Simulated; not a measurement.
Q: ZrS$_{2}$ (CdI2 type, P-3m1) is relaxed with PBE+D3(BJ) in a plane-wave PAW code. What lattice parameters of the conventional cell result?

A: a = 3.635 Å, c = 5.720 Å.

Q: Give the free coordinates with the occupied sites.

A: In one choice of origin and axes:

```
atom  site  symmetry       x       y       z
----  ----  --------  ------  ------  ------
Zr      1a      -3m.  0.0000  0.0000  0.0000
S       2d       3m.  0.3333  0.6667  0.2553
```

Q: Is it a metal or does it have a gap at this level?

A: A gap of 0.66 eV, indirect.

Measured, for comparison: gap (eV) 1.70 [fundamental, indirect; temperature not stated; as given in Miłosz Rybak, Tomasz Woźniak, Magdalena Birowska et al., Nanomaterials (2022), arXiv:2210.12074] against 0.66; a (Å) 3.662 [temperature not stated; as given in Torbjörn Björkman, The Journal of Chemical Physics (2014), arXiv:1406.2436] against 3.635; c (Å) 5.805 [temperature not stated; as given in Torbjörn Björkman, The Journal of Chemical Physics (2014), arXiv:1406.2436] against 5.720. The calculation is for a static lattice.

Symmetry was held in the PBE+D3(BJ) relaxation. The run is not spin-polarised. Spin–orbit coupling is left out.

Potentials: the later of the program's two PAW sets.
